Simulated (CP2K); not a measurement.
# NCO (SMILES [N]=C=O) at UBLYP-D3(BJ)/DZVP-MOLOPT-SR-GTH (core potential)

What is the vertical doublet–quartet gap of NCO at UBLYP-D3(BJ)/DZVP-MOLOPT-SR-GTH (core potential)? 

Program for the calculation: CP2K 2026.2.

4 further runs of the same task are left out: 2 that didn't finish, 2 set aside as unsound or not needed.

**The experiment to reproduce.**

From NIST CCCBDB, for the gas: dipole moment 0.64 D.

The runs below are set against these values where they give the same quantity.

## 1. The molecule

NCO: 3 atoms, total charge 0, spin state doublet. As SMILES, `[N]=C=O`. The coordinates come from a PBE0-D4/def2-TZVP relaxation.

Bond lengths: N1–C2 1.222 Å, C2–O3 1.171 Å. Angles: N1–C2–O3 180.0°.

## 2. The energy at UBLYP-D3(BJ)/DZVP-MOLOPT-SR-GTH (core potential)

Input file molecule.xyz:

```xyz
3

N      0.968200     0.423100     0.579200
C     -0.013800    -0.006000    -0.008300
O     -0.954400    -0.417100    -0.571000
```

Input file job.inp:

```
&GLOBAL
   PROJECT job
   RUN_TYPE ENERGY
   PRINT_LEVEL MEDIUM
&END GLOBAL

&FORCE_EVAL
   METHOD QUICKSTEP
   &DFT
      BASIS_SET_FILE_NAME BASIS_MOLOPT
      POTENTIAL_FILE_NAME GTH_POTENTIALS
      MULTIPLICITY 2
      UKS T
      &QS
         METHOD GPW
         EPS_DEFAULT 1.0E-10
      &END QS
      &MGRID
         CUTOFF 400
         REL_CUTOFF 50
         NGRIDS 4
      &END MGRID
      &POISSON
         PERIODIC NONE
         POISSON_SOLVER MULTIPOLE
      &END POISSON
      &SCF
         SCF_GUESS ATOMIC
         EPS_SCF 1.0E-06
         MAX_SCF 30
         &OT
            MINIMIZER DIIS
            PRECONDITIONER FULL_ALL
         &END OT
         &OUTER_SCF
            EPS_SCF 1.0E-06
            MAX_SCF 5
         &END OUTER_SCF
      &END SCF
      &XC
         &XC_FUNCTIONAL BLYP
         &END XC_FUNCTIONAL
         &VDW_POTENTIAL
            POTENTIAL_TYPE PAIR_POTENTIAL
            &PAIR_POTENTIAL
               TYPE DFTD3(BJ)
               PARAMETER_FILE_NAME dftd3.dat
               REFERENCE_FUNCTIONAL BLYP
               R_CUTOFF 15
            &END PAIR_POTENTIAL
         &END VDW_POTENTIAL
      &END XC
      &PRINT
         &MOMENTS
            PERIODIC F
            REFERENCE COM
            MAX_MOMENT 1
         &END MOMENTS
         &MO_CUBES
            NLUMO 3
            NHOMO -1
            WRITE_CUBE F
         &END MO_CUBES
         &HIRSHFELD OFF
         &END HIRSHFELD
      &END PRINT
   &END DFT
   &SUBSYS
      &CELL
         ABC 8.9 7.8 8.2
         PERIODIC NONE
      &END CELL
      &TOPOLOGY
         COORD_FILE_NAME molecule.xyz
         COORD_FILE_FORMAT XYZ
         &CENTER_COORDINATES
         &END CENTER_COORDINATES
      &END TOPOLOGY
      &KIND N
         BASIS_SET DZVP-MOLOPT-SR-GTH-q5
         POTENTIAL GTH-BLYP-q5
      &END KIND
      &KIND C
         BASIS_SET DZVP-MOLOPT-SR-GTH-q4
         POTENTIAL GTH-BLYP-q4
      &END KIND
      &KIND O
         BASIS_SET DZVP-MOLOPT-SR-GTH-q6
         POTENTIAL GTH-BLYP-q6
      &END KIND
   &END SUBSYS
&END FORCE_EVAL
```

The run is started by

```
$ OMP_NUM_THREADS=1 cp2k.psmp job.inp > job.out
```

Standard output:

```text
CP2K| version string:                                       CP2K version 2026.2
[...]
 GLOBAL| Method name                                                        CP2K
[...]
 GLOBAL| Run type                                                         ENERGY
[...]
 DFT| Spin unrestricted (spin-polarized) Kohn-Sham calculation               UKS
 DFT| Multiplicity                                                             2
[...]
 DFT| Charge                                                                   0
[...]
 FUNCTIONAL| BECKE88:
 FUNCTIONAL| LYP:
[...]
 QS| Method:                                                                 GPW
[...]
 QS| Density cutoff [a.u.]:                                                200.0
[...]
 QS| Relative density cutoff [a.u.]:                                        25.0
[...]
                             - Atoms:                                          3
[...]
                             - Spherical basis functions:                     39
[...]
 Number of electrons:                                                          8
[...]
     1 OT DIIS     0.15E+00    0.7     0.13901010       -29.5261824056 -2.95E+01
[...]
    29 OT DIIS     0.15E+00    0.8     0.00000017       -31.5297338347 -7.59E-09
  *** SCF run converged in    29 steps ***
[...]
  Overlap energy of the core charge distribution:               0.00000258342874
  Self energy of the core charge distribution:                -80.00206174084806
  Core Hamiltonian energy:                                     23.13291604581817
  Hartree energy:                                              32.92141975057350
  Exchange-correlation energy:                                 -7.57961373600562
  Dispersion energy:                                           -0.00239673766534
  Total energy:                                               -31.52973383469862
[...]
                     Mulliken Population Analysis
 #  Atom  Element  Kind  Atomic population (alpha,beta) Net charge  Spin moment
       1     N        1         3.015628     2.355455    -0.371083     0.660173
       2     C        2         1.758652     1.763935     0.477413    -0.005284
       3     O        3         3.225720     2.880610    -0.106330     0.345111
 # Total charge and spin        8.000000     7.000000    -0.000000     1.000000
[...]
  Dipole moment [Debye]
    X= -0.6542348E+00 Y= -0.2875153E+00 Z= -0.3927323E+00  Total=      0.8154304
[...]
 HOMO - LUMO gap [eV] :    0.651793
 ENERGY| Total FORCE_EVAL ( QS ) energy [hartree]            -31.529733834698618
[...]
```

Wall time 48 s (1 thread of Arm Neoverse V2, shared host); peak memory 0.64 GiB.

## 3. The quartet at the same level

Input file mol.inp:

```
&GLOBAL
   PROJECT mol
   RUN_TYPE ENERGY
   PRINT_LEVEL MEDIUM
&END GLOBAL

&FORCE_EVAL
   METHOD Quickstep
   &DFT
      BASIS_SET_FILE_NAME BASIS_MOLOPT
      POTENTIAL_FILE_NAME GTH_POTENTIALS
      MULTIPLICITY 4
      LSD T
      &QS
         METHOD GPW
         EPS_DEFAULT 1.0E-10
      &END QS
      &MGRID
         CUTOFF 400
         REL_CUTOFF 50
         NGRIDS 4
      &END MGRID
      &POISSON
         PERIODIC NONE
         POISSON_SOLVER MULTIPOLE
      &END POISSON
      &SCF
         SCF_GUESS ATOMIC
         EPS_SCF 1.0E-06
         MAX_SCF 50
         &OT
            MINIMIZER CG
            PRECONDITIONER FULL_SINGLE_INVERSE
         &END OT
         &OUTER_SCF
            EPS_SCF 1.0E-06
            MAX_SCF 10
         &END OUTER_SCF
      &END SCF
      &XC
         &XC_FUNCTIONAL BLYP
         &END XC_FUNCTIONAL
         &VDW_POTENTIAL
            POTENTIAL_TYPE PAIR_POTENTIAL
            &PAIR_POTENTIAL
               TYPE DFTD3(BJ)
               PARAMETER_FILE_NAME dftd3.dat
               REFERENCE_FUNCTIONAL BLYP
               R_CUTOFF 15
            &END PAIR_POTENTIAL
         &END VDW_POTENTIAL
      &END XC
      &PRINT
         &MOMENTS
            PERIODIC F
            REFERENCE COM
            MAX_MOMENT 1
         &END MOMENTS
         &MO_CUBES
            NLUMO 3
            NHOMO -1
            WRITE_CUBE F
         &END MO_CUBES
         &HIRSHFELD OFF
         &END HIRSHFELD
      &END PRINT
   &END DFT
   &SUBSYS
      &CELL
         ABC 8.9 7.8 8.2
         PERIODIC NONE
      &END CELL
      &COORD
         UNIT bohr
         N      1.8296328     0.7995431     1.0945294
         C     -0.0260782    -0.0113384    -0.0156847
         O     -1.8035546    -0.7882048    -1.0790336
      &END COORD
      &TOPOLOGY
         &CENTER_COORDINATES
         &END CENTER_COORDINATES
      &END TOPOLOGY
      &KIND N
         BASIS_SET DZVP-MOLOPT-SR-GTH-q5
         POTENTIAL GTH-BLYP-q5
      &END KIND
      &KIND C
         BASIS_SET DZVP-MOLOPT-SR-GTH-q4
         POTENTIAL GTH-BLYP-q4
      &END KIND
      &KIND O
         BASIS_SET DZVP-MOLOPT-SR-GTH-q6
         POTENTIAL GTH-BLYP-q6
      &END KIND
   &END SUBSYS
&END FORCE_EVAL
```

The run is started by

```
$ OMP_NUM_THREADS=1 cp2k.psmp -i mol.inp > mol.out 2>&1
```

Standard output:

```text
CP2K| version string:                                       CP2K version 2026.2
[...]
 GLOBAL| Method name                                                        CP2K
[...]
 GLOBAL| Run type                                                         ENERGY
[...]
 DFT| Spin unrestricted (spin-polarized) Kohn-Sham calculation               UKS
 DFT| Multiplicity                                                             4
[...]
 DFT| Charge                                                                   0
[...]
 FUNCTIONAL| BECKE88:
 FUNCTIONAL| LYP:
[...]
 QS| Method:                                                                 GPW
[...]
 QS| Density cutoff [a.u.]:                                                200.0
[...]
 QS| Relative density cutoff [a.u.]:                                        25.0
[...]
                             - Atoms:                                          3
[...]
                             - Spherical basis functions:                     39
[...]
 Number of electrons:                                                          9
[...]
     1 OT CG       0.80E-01    0.7     0.12029158       -29.7196062165 -2.97E+01
[...]
     2 OT CG       0.52E-01    0.8     0.00000086       -31.2919437429 -1.08E-10
  *** SCF run converged in     2 steps ***
[...]
  Overlap energy of the core charge distribution:               0.00000258342960
  Self energy of the core charge distribution:                -80.00206174084806
  Core Hamiltonian energy:                                     23.65120892099654
  Hartree energy:                                              32.72471677065720
  Exchange-correlation energy:                                 -7.66341353946426
  Dispersion energy:                                           -0.00239673766993
  Total energy:                                               -31.29194374289890
[...]
                     Mulliken Population Analysis
 #  Atom  Element  Kind  Atomic population (alpha,beta) Net charge  Spin moment
       1     N        1         3.392522     1.875013    -0.267536     1.517509
       2     C        2         2.194641     1.445016     0.360343     0.749625
       3     O        3         3.412837     2.679970    -0.092807     0.732866
 # Total charge and spin        9.000000     6.000000    -0.000000     3.000000
[...]
  Dipole moment [Debye]
    X= -0.1879693E+00 Y= -0.8373750E-01 Z= -0.1130530E+00  Total=      0.2347880
[...]
 HOMO - LUMO gap [eV] :    2.904877
 ENERGY| Total FORCE_EVAL ( QS ) energy [hartree]            -31.291943742898905
[...]
```

Wall time 2 min (1 thread of Arm Neoverse V2, shared host); peak memory 0.64 GiB.

## 4. Outcome

Level: UBLYP-D3(BJ)/DZVP-MOLOPT-SR-GTH (core potential).

| quantity | value |
| --- | --- |
| doublet: total energy | -31.52973 Eh |
| doublet: dipole moment | 0.82 D |
| doublet: HOMO energy (highest over α and β) | -7.50 eV |
| doublet: LUMO energy (lowest over α and β) | -6.85 eV |
| doublet: dispersion energy | -6.29 kJ/mol |
| doublet: ⟨S²⟩ | 0.758 |
| quartet: total energy | -31.29194 Eh |
| quartet: dipole moment | 0.23 D |
| quartet: HOMO energy (highest over α and β) | -0.75 eV |
| quartet: dispersion energy | -6.29 kJ/mol |
| quartet: ⟨S²⟩ | 3.763 |
| vertical energy of the quartet above the doublet | 6.471 eV |

In words: At this shape the quartet lies 6.47 eV (624 kJ/mol) above the doublet. Experiment gives 0.64 D for the dipole moment (NIST CCCBDB), so the computed value is 0.18 D (27 %) too high.
